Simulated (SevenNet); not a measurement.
## Rock-salt NiO

These are the machine-learned potential SevenNet-l3i5 (trained on PBE and PBE+U data) values and carry that method's errors.

Cell: relaxed at this level.

| Property | Value |
|---|---|
| volume per atom | 9.42 Å³/atom |
| lattice constant a (pseudo-cubic) | 4.223 Å |

Measured, for comparison: equilibrium volume per atom 9.07 Å³/atom, lattice constant a 4.170 Å (5 K, zero-point motion not removed, pseudo-cubic cell; as tabulated in Yang et al. (2022), arXiv:2205.02972). Computed (rounded) less measured: equilibrium volume per atom +3.9 %, lattice constant a +1.3 %.

A machine-learned potential is trained on density-functional data: it inherits that level's misses and adds fitting errors of its own.
